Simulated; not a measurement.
1T (CdI2-type) HfS2, treated with r²SCAN (PAW).

Settings: plane-wave cutoff 560 eV, 12×12×6 k mesh (along the axes of the cell as run), Fermi–Dirac smearing 0.01 eV, scalar-relativistic PAW data made under PBE.

Properties against volume:

Shape and atoms are relaxed at each volume.

```tsv
V (Å³/atom)	P (GPa)	direct gap at Γ (eV)	smallest gap on the k mesh (eV)	c (Å)
22.616	0.86	2.302	1.402	5.933
23.087	0.36	2.380	1.489	6.031
23.558	0.00	2.404	1.554	6.134
24.029	-0.23	2.409	1.598	6.241
24.500	-0.40	2.412	1.615	6.353
```

The fundamental gap (1.55 eV at the equilibrium volume, with added k points) lies elsewhere than Γ–Γ.

Measured, for comparison: band gap 1.8 eV (temperature not stated, no zero-point or thermal correction, fundamental, indirect, our sources range from 1.80 to 1.96; as tabulated in Rybak et al. (2022), arXiv:2210.12074).

Note: for a layered or molecular solid the relaxed cell lies over 5 % above the published volume, where the minimum can be shallow; the cell comes from a level without a dispersion term, which matters for the spacing of layers, chains or molecules; the bulk modulus comes from volumes at which shape and atoms were relaxed.

Spin–orbit coupling is not included.
